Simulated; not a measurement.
## Property card for SrTe

SrTe (rock salt, Fm-3m), a = b = c = 6.6069 Å, α = β = γ = 90.00°; the cell used has 2 atoms.

Space group Fm-3m (No. 225), rock salt; conventional cell a = 6.6069 Å, b = 6.6069 Å, c = 6.6069 Å, α = 90.00°, β = 90.00°, γ = 90.00°.

Method: the unnamed program at the PBEsol level (PAW). The cell and atoms are relaxed at this level. Other levels are named where they apply.

**Cell and energy**

```json
{
  "volume_per_atom": "36.05 Å³",
  "density": "4.96 g/cm³",
  "Formation energy from the elements (no fitted shifts)": "-1.74 eV/atom"
}
```

**Electronic structure**

```json
{
  "band_gap": "1.57 eV (indirect)",
  "valence_band_maximum": "at Γ",
  "conduction_band_minimum": "at X (3 equivalent valleys)",
  "smallest_direct_gap_on_the_standard_path": "2.33 eV",
  "electron_effective_mass": "0.24, 0.24, 1.3 mₑ (principal values)",
  "Electron effective mass with spin–orbit coupling": "0.24, 0.24, 1.3 mₑ (principal values)",
  "Hole effective mass, band 1 of 3 at the edge": "0.85 along [100], 0.85 along [110], 0.58 along [111] (mₑ)",
  "Hole effective mass, band 2 of 3 at the edge": "0.85 along [100], 0.50 along [110], 0.58 along [111] (mₑ)",
  "Hole effective mass, band 3 of 3 at the edge": "0.14 along [100], 0.16 along [110], 0.17 along [111] (mₑ)",
  "Hole effective mass with spin–orbit coupling, band 1 of 2 at the edge": "0.77 along [100], 0.57 along [110], 0.52 along [111] (mₑ)",
  "Hole effective mass with spin–orbit coupling, band 2 of 2 at the edge": "0.18 along [100], 0.19 along [110], 0.20 along [111] (mₑ)",
  "HSE06 gap on the PBEsol cell": "2.37 eV",
  "Gap with spin–orbit coupling": "1.28 eV"
}
```

**Mechanics**

```json
{
 "Bulk modulus (Birch–Murnaghan fit)": "35.7 GPa",
 "Pressure derivative B′": "4.2",
 "Elastic constants (relaxed ions, GPa)": "C11 = 86.3, C12 = 10.4, C44 = 14.8",
 "mechanical_stability": "stable (all eigenvalues of C positive)",
 "hill_bulk_and_shear_moduli": "35.7 and 21.8 GPa",
 "Young's modulus": "54.4 GPa",
 "Poisson's ratio": "0.25",
 "debye_temperature_from_the_elastic_constants": "210 K"
}
```

**Dielectric response**

```json
{
 "Electronic dielectric constant ε∞ (DFPT)": "6.21",
 "Born charges (a third of the trace)": "Sr +2.39, Te -2.39 e"
}
```

**Phonons**

```json
{
  "Highest zone-centre frequency (without LO–TO term)": "119 cm^-1",
  "zone_centre_stability": "no imaginary mode at Γ"
}
```

Measured values beside these (the calculation is for a static lattice, so differences also hold thermal and zero-point effects unless the basis says static lattice):

| quantity | measured | PBEsol | basis and source |
|---|---|---|---|
| a (Å) | 6.659 | 6.607 | temperature not stated; as given in S. C. Rakesh Roshan, N. Yedukondalu, Rajmohan Muthaiah et al., ACS Applied Energy Materials (2021), arXiv:2110.13857 |
| B₀ (GPa) | 39.5 | 35.7 | temperature not stated; as given in S. C. Rakesh Roshan, N. Yedukondalu, Rajmohan Muthaiah et al., ACS Applied Energy Materials (2021), arXiv:2110.13857 |

Symmetry was held in the PBEsol relaxation. The references are the lowest solids computed at this level, not always the standard phases. Scalar-relativistic: spin–orbit coupling is off unless named, which matters more the heavier the elements.

Potentials: the later of the program's two PAW sets.
